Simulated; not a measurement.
Task: Cu (fcc (Cu type), Fm-3m) is relaxed with plane-wave PAW PBEsol. What lattice parameters of the conventional cell result?

Result: a = 3.563 Å.

Measured, for comparison: a (Å) 3.595 [static lattice; 0 K; as given in Gábor I. Csonka, John P. Perdew, Adrienn Ruzsinszky et al., Physical Review B (2009), arXiv:0903.4037] against 3.563. The calculation is for a static lattice.

The cell was relaxed with PBEsol under the symmetry of its start. No spin polarisation was allowed.

Potentials: the earlier of the program's two PAW sets. The files were generated under PBE; for other functionals the program regenerates the frozen cores, and for LDA and PBEsol the local potential too.
